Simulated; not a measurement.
# NH₃Cl (doublet): correlated methods under varied settings at distance N1–H4 along a hydrogen transfer = 1.659 Å

What do other methods and options give for NH₃Cl (doublet) at this geometry, and how long do they take?

Method: the settings change from run to run; program: unnamed code, Gaussian basis.

12 further runs of the same task are left out: 1 for a known fault of the program, 1 for a mislabelled method, 6 that didn't finish, 4 set aside as unsound or not needed.

## (1) The system

The geometry derives from fragments relaxed apart (PBE0/def2-TZVP) and kept rigid, so it is no stationary point. A hydrogen atom is moved between rigid fragments.

5 atoms, charge 0, spin multiplicity 2.

Atoms are counted from 1 here; the program's logs count them from 0.

Bond lengths: N1–H2 1.012 Å, N1–H3 1.012 Å, H4–Cl5 1.350 Å. Angles: H2–N1–H3 107.1°.

## (2) HF/STO-3G

The input, in.yaml:

```yaml
crystal:
  periodic: [false, false, false]
  atoms:
    - {symbol: N, position_ang: [-2.053044, -0.010862, -0.016905]}
    - {symbol: H, position_ang: [-2.350324, 0.956972, -0.016905]}
    - {symbol: H, position_ang: [-2.350323, -0.413161, 0.863355]}
    - {symbol: H, position_ang: [-0.394044, -0.010861, -0.016905]}
    - {symbol: Cl, position_ang: [0.955956, -0.010861, -0.016905]}
basis:
  gaussian: {orbitals: STO-3G}
magnetization: {spin_polarized: true, initial_magnetization: 1}
hamiltonian: {xc: hf}
scf: {lower_state_search: off}
output: {orbitals: {seedname: orbitals}}
```

Started as:

```console
$ dft run in.yaml --threads 1 --pin off --events-out ev --progress --plain --max-ram 2393MiB
```

The program printed:

```text
Functional definition: HF
  name "HF"
  cite "Fock, Z. Phys. 61, 126 (1930) doi:10.1007/BF01340294"
  parent pbe
  exchange = exact_x
  correlation = 0
these checks for a lower state are left out or cut short: stability, starts, cluster_reference, orbital_swaps, neighbouring_geometries, increment
193 factors; integrals over basis functions are off by at most 3.3e-5 eV
mean field evaluation 1: about -13876.4094 eV, gradient 8.2e0 eV
mean field evaluation 2: about -13876.4486 eV, gradient 8.3e0 eV
mean field evaluation 4: about -13877.2575 eV, gradient 6.3e-1 eV
mean field evaluation 8: about -13877.2662 eV, gradient 1.6e-3 eV
mean field -13877.26489550 eV, -509.9800785618 hartree, gradient 1.5e-6 eV, S^2 0.757666; 0 other end points of the search recorded, 0 dependent functions left out
reference -13877.26489550 eV, -509.9800785618 hartree; 14, 13 occupied and 3, 4 virtual orbitals, 193 factors
Total energy: -13877.26489550 eV, -509.9800785618 hartree
Checks for a lower state left out: stability, starts, cluster_reference, orbital_swaps, neighbouring_geometries, increment
```

Wall time 0.06 s (1 thread of Intel Xeon 6975P-C, shared host).

From the report: ⟨S²⟩ of the determinant 0.758 (pure doublet: 0.75).

## (3) CASSCF(7,5)/cc-pVDZ

in.yaml: that of step 2 with these lines changed.

```diff
@@ -9,6 +9,6 @@
 basis:
-  gaussian: {orbitals: STO-3G}
-magnetization: {spin_polarized: true, initial_magnetization: 1}
-hamiltonian: {xc: hf}
-scf: {lower_state_search: off}
-output: {orbitals: {seedname: orbitals}}
+  gaussian: {orbitals: cc-pVDZ}
+magnetization: {spin_polarized: false, initial_magnetization: 1}
+correlation: {active_space: {window: {electrons: 7, orbitals: 5}}}
+scf: {lower_state_search: light}
+output: {forces: true}
```

Launched as before.

The program printed (excerpt; [...] marks lines left out):

```text
Functional definition: HF
  name "HF"
  cite "Fock, Z. Phys. 61, 126 (1930) doi:10.1007/BF01340294"
  parent pbe
[...]
464 factors; integrals over basis functions are off by at most 1.6e-3 eV
[...]
mean field -14031.56475896 eV, -515.6504939557 hartree, gradient 1.3e-6 eV, S^2 0.750000; 2 other end points of the search recorded, 0 dependent functions left out
reference -14031.56475896 eV, -515.6504939557 hartree; 14, 13 occupied and 33, 34 virtual orbitals, 464 factors
state -14032.12461391 eV, -515.6710682457 hartree
[...]
WARN: the results are in doubt because the forces break the atoms' symmetry
Total energy: -14032.12461391 eV, -515.6710682457 hartree
Atom 0 at    -2.053044    -0.010862    -0.016905 Å, force     0.416258    -0.840352     0.132184 eV/Å
Atom 1 at    -2.350324     0.956972    -0.016905 Å, force    -0.677624     0.984403     0.076483 eV/Å
Atom 2 at    -2.350323    -0.413161     0.863355 Å, force    -0.407496     0.040884     0.094542 eV/Å
Atom 3 at    -0.394044    -0.010861    -0.016905 Å, force     1.547974    -0.273611    -0.447774 eV/Å
Atom 4 at     0.955956    -0.010861    -0.016905 Å, force    -0.879112     0.088676     0.144566 eV/Å
Dipole moment:    -0.814569     0.161007     0.271531 e Å
In doubt: the forces break the atoms' symmetry
```

It took 2.2 s on 1 thread of Intel Xeon 6975P-C, shared host.

From the report: 50 determinants; active occupations 2.00, 2.00, 1.98, 1.00, 0.02. Mind the lines of doubt at the end of the log.

## (4) CISD/def2-SVPD

in.yaml: that of step 3 with these lines changed.

```diff
@@ -9,6 +9,7 @@
 basis:
-  gaussian: {orbitals: cc-pVDZ}
+  gaussian: {orbitals: def2-SVPD}
 magnetization: {spin_polarized: false, initial_magnetization: 1}
-correlation: {active_space: {window: {electrons: 7, orbitals: 5}}}
-scf: {lower_state_search: light}
+hamiltonian: {pseudopotentials: {relativity: scalar}}
+correlation: {active_space: {ras: {orbitals: [7, 1, 57], electrons: 15, max_holes: 2, max_particles: 2}, fixed_orbitals: true}}
+scf: {lower_state_search: off}
 output: {forces: true}
```

The command is unchanged.

The program printed (excerpt; [...] marks lines left out):

```text
Functional definition: HF
  name "HF"
  cite "Fock, Z. Phys. 61, 126 (1930) doi:10.1007/BF01340294"
  parent pbe
[...]
678 factors; integrals over basis functions are off by at most 1.1e-3 eV
[...]
mean field -14061.19731544 eV, -516.7394703205 hartree, gradient 1.0e-6 eV, S^2 0.750000; 0 other end points of the search recorded, 0 dependent functions left out
reference -14061.19731544 eV, -516.7394703205 hartree; 14, 13 occupied and 57, 58 virtual orbitals, 678 factors
state -14070.05705053 eV, -517.0650595798 hartree
[...]
Total energy: -14070.05705053 eV, -517.0650595798 hartree
Relativity: scalar
Atom 0 at    -2.053044    -0.010862    -0.016905 Å, force     0.444135    -0.111750    -0.173940 eV/Å
Atom 1 at    -2.350324     0.956972    -0.016905 Å, force    -0.425906     0.413702     0.038676 eV/Å
Atom 2 at    -2.350323    -0.413161     0.863355 Å, force    -0.425906    -0.136787     0.392345 eV/Å
Atom 3 at    -0.394044    -0.010861    -0.016905 Å, force     1.174844    -0.250695    -0.390209 eV/Å
Atom 4 at     0.955956    -0.010861    -0.016905 Å, force    -0.767167     0.085530     0.133128 eV/Å
Dipole moment:    -0.729839     0.155902     0.242664 e Å
Checks for a lower state left out: starts, cluster_reference, orbital_swaps, neighbouring_geometries, increment
```

Run time: 23 s. Hardware: 1 thread of Intel Xeon 6975P-C, shared host; peak memory 0.78 GiB.

From the report: 208,119 determinants.

## (5) CISD/cc-pVDZ

The input, in.yaml:

```yaml
crystal:
  periodic: [false, false, false]
  atoms:
    - {symbol: N, position_ang: [-2.053044, -0.010862, -0.016905]}
    - {symbol: H, position_ang: [-2.350324, 0.956972, -0.016905]}
    - {symbol: H, position_ang: [-2.350323, -0.413161, 0.863355]}
    - {symbol: H, position_ang: [-0.394044, -0.010861, -0.016905]}
    - {symbol: Cl, position_ang: [0.955956, -0.010861, -0.016905]}
basis:
  gaussian: {orbitals: cc-pVDZ}
magnetization: {spin_polarized: false, initial_magnetization: 1}
correlation: {active_space: {ras: {orbitals: [13, 1, 33], electrons: 27, max_holes: 2, max_particles: 2}, fixed_orbitals: true}}
output: {forces: true}
```

Same command.

The program printed (excerpt; [...] marks lines left out):

```text
Functional definition: HF
  name "HF"
  cite "Fock, Z. Phys. 61, 126 (1930) doi:10.1007/BF01340294"
  parent pbe
[...]
464 factors; integrals over basis functions are off by at most 1.6e-3 eV
[...]
mean field -14031.56475896 eV, -515.6504939557 hartree, gradient 1.3e-6 eV, S^2 0.750000; 2 other end points of the search recorded, 0 dependent functions left out
reference -14031.56475896 eV, -515.6504939557 hartree; 14, 13 occupied and 33, 34 virtual orbitals, 464 factors
state -14040.09584929 eV, -515.9640057425 hartree
[...]
Total energy: -14040.09584929 eV, -515.9640057425 hartree
Atom 0 at    -2.053044    -0.010862    -0.016905 Å, force     0.652277    -0.299129    -0.465597 eV/Å
Atom 1 at    -2.350324     0.956972    -0.016905 Å, force    -0.527359     0.598447     0.131269 eV/Å
Atom 2 at    -2.350323    -0.413161     0.863355 Å, force    -0.527359    -0.129365     0.598862 eV/Å
Atom 3 at    -0.394044    -0.010861    -0.016905 Å, force     1.161874    -0.261185    -0.406538 eV/Å
Atom 4 at     0.955956    -0.010861    -0.016905 Å, force    -0.759433     0.091232     0.142003 eV/Å
Dipole moment:    -0.784516     0.169562     0.263925 e Å
```

It took 48 s on 1 thread of Intel Xeon 6975P-C, shared host; peak memory 0.35 GiB.

From the report: 240,050 determinants.

## (6) The runs in one table

Where basis and cores are those of an earlier UCCSDT(Q)/cc-pVDZ run (-14040.8662 eV), and the state is the same kind, the miss against it is given. † marks a result that the program doubts.

```
                          level         correlated  functions  energy (eV)  from UCCSDT(Q) (meV)    time
                      HF/STO-3G                            17  -13877.2649                        0.06 s
          CASSCF(7,5)/cc-pVDZ †                            47  -14032.1246                8741.6   2.2 s
CISD/def2-SVPD (relativity set)  outside noble gas         71  -14070.0571                          23 s
                   CISD/cc-pVDZ                all         47  -14040.0958                          48 s
```

## (7) Summary of results

| quantity | value |
| --- | --- |
| runs | 4 |
| quickest | HF/STO-3G, 0.06 s |
| slowest | CISD/cc-pVDZ, 48 s |

Total energies in different bases, with other cores or another treatment of relativity can't be set against each other. CISD/cc-pVDZ took 801 times as long as HF/STO-3G; the jobs differ in more than the method. Hartree-Fock, CASSCF and CASCI lack dynamic correlation by design.
